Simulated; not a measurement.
# The chlorine atom (doublet): from Hartree-Fock to the top rungs, def2-SVP

How much of the correlation energy of the chlorine atom (doublet) does each wave-function method recover here?

Computed with an electronic-structure code, Gaussian basis. Level: def2-SVP, core rule «outside noble gas», up to 5 orbitals frozen.

The runs, in order: UHF; CCSD(T) on ROHF; CCSD(T) on UHF; BCCD(T) on ROHF; CISD; CCSDT(Q) on ROHF; CCSDT(Q) on UHF; CISDTQ; CCSDTQ on ROHF; CCSDTQ on UHF; CASSCF and MRCISD+Q, 7 electrons in 4 orbitals; CASSCF and MRCISD+Q(relaxed), 7 electrons in 4 orbitals; CASSCF and NEVPT4(SD), 7 electrons in 4 orbitals; CASSCF and NEVPT2, 7 electrons in 4 orbitals.

## (1) The atom

A free atom, in its lowest state of this spin that the program finds.

1 atom, charge 0, spin multiplicity 2.

In the tables R marks a restricted open-shell determinant and U an unrestricted one; 'valence' is the active space of 7 electrons in 4 orbitals; energies count from the table's Hartree-Fock row.

## (2) UHF

The input, in.yaml:

```yaml
crystal:
  periodic: [false, false, false]
  atoms:
    - {symbol: Cl, position_ang: [0.000000, 0.000000, 0.000000]}
basis:
  gaussian: {orbitals: def2-SVP}
magnetization: {spin_polarized: true, initial_magnetization: 1}
hamiltonian: {xc: hf}
output: {orbitals: {seedname: orbitals}}
```

Launch:

```
$ dft run in.yaml --threads 1 --pin off --events-out ev --progress --plain --max-ram 2393MiB
```

Output:

```text
Functional definition: HF
  name "HF"
  cite "Fock, Z. Phys. 61, 126 (1930) doi:10.1007/BF01340294"
  parent pbe
  exchange = exact_x
  correlation = 0
98 factors; integrals over basis functions are off by at most 9.6e-5 eV
mean field evaluation 1: about -12498.5820 eV, gradient 4.6e0 eV
mean field evaluation 2: about -12498.5837 eV, gradient 4.6e0 eV
mean field evaluation 4: about -12498.7140 eV, gradient 2.7e-1 eV
mean field evaluation 8: about -12498.7150 eV, gradient 1.8e-5 eV
mean field evaluation 16: about -12498.7148 eV, gradient 1.1e-1 eV
mean field evaluation 32: about -12498.7150 eV, gradient 1.7e-2 eV
mean field -12498.71497327 eV, -459.3193033344 hartree, gradient 1.2e-5 eV, S^2 0.755409; 0 other end points of the search recorded, 0 dependent functions left out
reference -12498.71497327 eV, -459.3193033344 hartree; 9, 8 occupied and 9, 10 virtual orbitals, 98 factors
Total energy: -12498.71497327 eV, -459.3193033344 hartree
```

It took 0.09 s on 1 thread of Intel Xeon 6975P-C, shared host.

From the report: ⟨S²⟩ of the determinant 0.755 (pure doublet: 0.75).

## (3) CCSD(T) on ROHF

The input, in.yaml:

```yaml
crystal:
  periodic: [false, false, false]
  atoms:
    - {symbol: Cl, position_ang: [0.000000, 0.000000, 0.000000]}
basis:
  gaussian: {orbitals: def2-SVP}
magnetization: {spin_polarized: false, initial_magnetization: 1}
correlation: {method: ccsd_t, electrons: outside_noble_gas}
```

Same command.

Output (excerpt; [...] marks lines left out):

```text
Functional definition: HF
  name "HF"
  cite "Fock, Z. Phys. 61, 126 (1930) doi:10.1007/BF01340294"
  parent pbe
[...]
98 factors; integrals over basis functions are off by at most 9.6e-5 eV
[...]
mean field -12498.60896970 eV, -459.3154077751 hartree, gradient 1.6e-6 eV, S^2 0.750000; 4 other end points of the search recorded, 0 dependent functions left out
[...]
5 core orbitals not correlated: weight in the atoms' cores, before any rotation towards them, 1.000 or more for the frozen orbitals, at most 0.000 for the correlated occupied ones
reference -12498.60896970 eV, -459.3154077751 hartree; 4, 3 occupied and 9, 10 virtual orbitals, 98 factors
second order -3.01225808 eV of doubles, -0.07347001 eV of singles
cycle   1  -3.44314537 eV  change   -3.6e-1 eV  update   2.9e-2
[...]
cycle   7  -3.52286341 eV  change    1.6e-6 eV  update   1.2e-6
perturbative correction -0.02997132 eV, -0.0011014258 hartree
Total energy: -12502.16180443 eV, -459.4459720431 hartree
```

Run time: 0.21 s. Hardware: 1 thread of Intel Xeon 6975P-C, shared host.

From the report: correlation -3.5528 eV; T1 0.011; largest double amplitude 0.05.

## (4) CCSD(T) on UHF

The input, in.yaml:

```yaml
crystal:
  periodic: [false, false, false]
  atoms:
    - {symbol: Cl, position_ang: [0.000000, 0.000000, 0.000000]}
basis:
  gaussian: {orbitals: def2-SVP}
magnetization: {spin_polarized: true, initial_magnetization: 1}
correlation: {method: ccsd_t, electrons: outside_noble_gas}
```

Launched as before.

Output (excerpt; [...] marks lines left out):

```text
Functional definition: HF
  name "HF"
  cite "Fock, Z. Phys. 61, 126 (1930) doi:10.1007/BF01340294"
  parent pbe
[...]
98 factors; integrals over basis functions are off by at most 9.6e-5 eV
[...]
mean field -12498.71497327 eV, -459.3193033344 hartree, gradient 6.6e-6 eV, S^2 0.755409; 4 other end points of the search recorded, 0 dependent functions left out
5 core orbitals not correlated: weight in the atoms' cores, before any rotation towards them, 1.000 or more for the frozen orbitals, at most 0.000 for the correlated occupied ones
reference -12498.71497327 eV, -459.3193033344 hartree; 4, 3 occupied and 9, 10 virtual orbitals, 98 factors
second order -2.96431886 eV of doubles, -0.00000000 eV of singles
cycle   1  -3.32906778 eV  change   -3.6e-1 eV  update   3.1e-2
[...]
cycle   7  -3.41950287 eV  change    1.8e-6 eV  update   1.3e-6
perturbative correction -0.02793302 eV, -0.0010265194 hartree
Total energy: -12502.16240916 eV, -459.4459942665 hartree
```

Wall time 0.27 s (1 thread of Intel Xeon 6975P-C, shared host).

From the report: ⟨S²⟩ of the determinant 0.755 (pure doublet: 0.75); correlation -3.4474 eV; T1 0.005; largest double amplitude 0.05.

## (5) BCCD(T) on ROHF

The input, in.yaml:

```yaml
crystal:
  periodic: [false, false, false]
  atoms:
    - {symbol: Cl, position_ang: [0.000000, 0.000000, 0.000000]}
basis:
  gaussian: {orbitals: def2-SVP}
magnetization: {spin_polarized: false, initial_magnetization: 1}
correlation: {method: bccd_t, electrons: outside_noble_gas}
```

Same command.

Output (excerpt; [...] marks lines left out):

```text
Functional definition: HF
  name "HF"
  cite "Fock, Z. Phys. 61, 126 (1930) doi:10.1007/BF01340294"
  parent pbe
[...]
98 factors; integrals over basis functions are off by at most 9.6e-5 eV
[...]
mean field -12498.60896970 eV, -459.3154077751 hartree, gradient 1.6e-6 eV, S^2 0.750000; 4 other end points of the search recorded, 0 dependent functions left out
[...]
5 core orbitals not correlated: weight in the atoms' cores, before any rotation towards them, 1.000 or more for the frozen orbitals, at most 0.000 for the correlated occupied ones
reference -12498.60896970 eV, -459.3154077751 hartree; 4, 3 occupied and 9, 10 virtual orbitals, 98 factors
second order -3.01225808 eV of doubles, -0.07347001 eV of singles
cycle   1  -3.44608434 eV  change   -3.6e-1 eV  update   2.9e-2
[...]
cycle   7  -3.52330916 eV  change   -1.7e-6 eV  update   1.8e-6
perturbative correction -0.02962662 eV, -0.0010887581 hartree
Total energy: -12502.16190548 eV, -459.4459757566 hartree
```

Run time: 0.36 s. Hardware: 1 thread of Intel Xeon 6975P-C, shared host.

From the report: correlation -3.5529 eV; largest double amplitude 0.05.

## (6) CISD

Changes to in.yaml since step 5:

```diff
@@ -7,2 +7,2 @@
 magnetization: {spin_polarized: false, initial_magnetization: 1}
-correlation: {method: bccd_t, electrons: outside_noble_gas}
+correlation: {active_space: {ras: {orbitals: [3, 1, 9], electrons: 7, max_holes: 2, max_particles: 2}, fixed_orbitals: true}}
```

Launched as before.

Output:

```text
Functional definition: HF
  name "HF"
  cite "Fock, Z. Phys. 61, 126 (1930) doi:10.1007/BF01340294"
  parent pbe
  exchange = exact_x
  correlation = 0
98 factors; integrals over basis functions are off by at most 9.6e-5 eV
mean field evaluation 1: about -12498.5807 eV, gradient 2.9e0 eV
mean field evaluation 2: about -12498.5807 eV, gradient 2.9e0 eV
mean field evaluation 4: about -12498.6087 eV, gradient 9.5e-2 eV
mean field evaluation 8: about -12498.6090 eV, gradient 3.3e-7 eV
mean field evaluation 16: about -12498.6090 eV, gradient 1.1e-6 eV
mean field evaluation 32: about -12498.6087 eV, gradient 2.4e-2 eV
mean field -12498.60896970 eV, -459.3154077751 hartree, gradient 1.6e-6 eV, S^2 0.750000; 3 other end points of the search recorded, 0 dependent functions left out
reference -12498.60896970 eV, -459.3154077751 hartree; 9, 8 occupied and 9, 10 virtual orbitals, 98 factors
state -12502.03661239 eV, -459.4413713205 hartree
Total energy: -12502.03661239 eV, -459.4413713205 hartree
```

Run time: 0.18 s. Hardware: 1 thread of Intel Xeon 6975P-C, shared host.

From the report: 275 determinants.

## (7) CCSDT(Q) on ROHF

The input, in.yaml:

```yaml
crystal:
  periodic: [false, false, false]
  atoms:
    - {symbol: Cl, position_ang: [0.000000, 0.000000, 0.000000]}
basis:
  gaussian: {orbitals: def2-SVP}
magnetization: {spin_polarized: false, initial_magnetization: 1}
correlation: {method: ccsdt_q, electrons: outside_noble_gas}
```

Launched as before.

Output (excerpt; [...] marks lines left out):

```text
Functional definition: HF
  name "HF"
  cite "Fock, Z. Phys. 61, 126 (1930) doi:10.1007/BF01340294"
  parent pbe
[...]
131 factors; integrals over basis functions are off by at most 2.6e-8 eV
[...]
mean field -12498.60896890 eV, -459.3154077455 hartree, gradient 1.3e-6 eV, S^2 0.750000; 4 other end points of the search recorded, 0 dependent functions left out
5 core orbitals not correlated: weight in the atoms' cores, before any rotation towards them, 1.000 or more for the frozen orbitals, at most 0.000 for the correlated occupied ones
reference -12498.60896890 eV, -459.3154077455 hartree; 4, 3 occupied and 9, 10 virtual orbitals, 131 factors
second order -3.01227300 eV of doubles, -0.07347014 eV of singles
cycle   1  -3.44316169 eV  change   -3.6e-1 eV  update   3.2e-2
[...]
cycle   9  -3.55796690 eV  change   -3.3e-7 eV  update   1.3e-7
perturbative correction -0.00327890 eV, -0.0001204975 hartree
Total energy: -12502.17021471 eV, -459.4462811151 hartree
```

Run time: 1.4 s. Hardware: 1 thread of Intel Xeon 6975P-C, shared host.

From the report: correlation -3.5612 eV; T1 0.011; largest double amplitude 0.05.

## (8) CCSDT(Q) on UHF

The input, in.yaml:

```yaml
crystal:
  periodic: [false, false, false]
  atoms:
    - {symbol: Cl, position_ang: [0.000000, 0.000000, 0.000000]}
basis:
  gaussian: {orbitals: def2-SVP}
magnetization: {spin_polarized: true, initial_magnetization: 1}
correlation: {method: ccsdt_q, electrons: outside_noble_gas}
```

Same command.

Output (excerpt; [...] marks lines left out):

```text
Functional definition: HF
  name "HF"
  cite "Fock, Z. Phys. 61, 126 (1930) doi:10.1007/BF01340294"
  parent pbe
[...]
131 factors; integrals over basis functions are off by at most 2.6e-8 eV
[...]
mean field -12498.71497284 eV, -459.3193033186 hartree, gradient 6.6e-6 eV, S^2 0.755409; 4 other end points of the search recorded, 0 dependent functions left out
5 core orbitals not correlated: weight in the atoms' cores, before any rotation towards them, 1.000 or more for the frozen orbitals, at most 0.000 for the correlated occupied ones
reference -12498.71497284 eV, -459.3193033186 hartree; 4, 3 occupied and 9, 10 virtual orbitals, 131 factors
second order -2.96433347 eV of doubles, -0.00000000 eV of singles
cycle   1  -3.32908367 eV  change   -3.6e-1 eV  update   3.3e-2
[...]
cycle   9  -3.45235041 eV  change   -4.3e-7 eV  update   1.6e-7
perturbative correction -0.00319078 eV, -0.0001172591 hartree
Total energy: -12502.17051403 eV, -459.4462921150 hartree
```

It took 1.3 s on 1 thread of Intel Xeon 6975P-C, shared host.

From the report: ⟨S²⟩ of the determinant 0.755 (pure doublet: 0.75); correlation -3.4555 eV; T1 0.005; largest double amplitude 0.05.

## (9) CISDTQ

The input, in.yaml:

```yaml
crystal:
  periodic: [false, false, false]
  atoms:
    - {symbol: Cl, position_ang: [0.000000, 0.000000, 0.000000]}
basis:
  gaussian: {orbitals: def2-SVP}
magnetization: {spin_polarized: false, initial_magnetization: 1}
correlation: {active_space: {ras: {orbitals: [3, 1, 9], electrons: 7, max_holes: 4, max_particles: 4}, fixed_orbitals: true}}
```

Same command.

Output:

```text
Functional definition: HF
  name "HF"
  cite "Fock, Z. Phys. 61, 126 (1930) doi:10.1007/BF01340294"
  parent pbe
  exchange = exact_x
  correlation = 0
98 factors; integrals over basis functions are off by at most 9.6e-5 eV
mean field evaluation 1: about -12498.5807 eV, gradient 2.9e0 eV
mean field evaluation 2: about -12498.5807 eV, gradient 2.9e0 eV
mean field evaluation 4: about -12498.6087 eV, gradient 9.5e-2 eV
mean field evaluation 8: about -12498.6090 eV, gradient 3.3e-7 eV
mean field evaluation 16: about -12498.6090 eV, gradient 1.1e-6 eV
mean field evaluation 32: about -12498.6087 eV, gradient 2.4e-2 eV
mean field -12498.60896970 eV, -459.3154077751 hartree, gradient 1.6e-6 eV, S^2 0.750000; 3 other end points of the search recorded, 0 dependent functions left out
reference -12498.60896970 eV, -459.3154077751 hartree; 9, 8 occupied and 9, 10 virtual orbitals, 98 factors
state -12502.16874959 eV, -459.4462272732 hartree
Total energy: -12502.16874959 eV, -459.4462272732 hartree
```

Run time: 1.2 s. Hardware: 1 thread of Intel Xeon 6975P-C, shared host.

From the report: 8,529 determinants.

## (10) CCSDTQ on ROHF

The input, in.yaml:

```yaml
crystal:
  periodic: [false, false, false]
  atoms:
    - {symbol: Cl, position_ang: [0.000000, 0.000000, 0.000000]}
basis:
  gaussian: {orbitals: def2-SVP}
magnetization: {spin_polarized: false, initial_magnetization: 1}
correlation: {method: ccsdtq, electrons: outside_noble_gas}
```

Same command.

Output (excerpt; [...] marks lines left out):

```text
Functional definition: HF
  name "HF"
  cite "Fock, Z. Phys. 61, 126 (1930) doi:10.1007/BF01340294"
  parent pbe
[...]
131 factors; integrals over basis functions are off by at most 2.6e-8 eV
[...]
mean field -12498.60896890 eV, -459.3154077455 hartree, gradient 1.3e-6 eV, S^2 0.750000; 4 other end points of the search recorded, 0 dependent functions left out
5 core orbitals not correlated: weight in the atoms' cores, before any rotation towards them, 1.000 or more for the frozen orbitals, at most 0.000 for the correlated occupied ones
reference -12498.60896890 eV, -459.3154077455 hartree; 4, 3 occupied and 9, 10 virtual orbitals, 131 factors
second order -3.01227300 eV of doubles, -0.07347014 eV of singles
cycle   1  -3.44316170 eV  change   -3.6e-1 eV  update   3.2e-2
[...]
cycle   9  -3.56159591 eV  change   -6.3e-7 eV  update   2.1e-7
Total energy: -12502.17056481 eV, -459.4462939810 hartree
```

Wall time 6.5 s (1 thread of Intel Xeon 6975P-C, shared host).

From the report: correlation -3.5616 eV; T1 0.011; largest double amplitude 0.05.

[end of part 1 of 2]
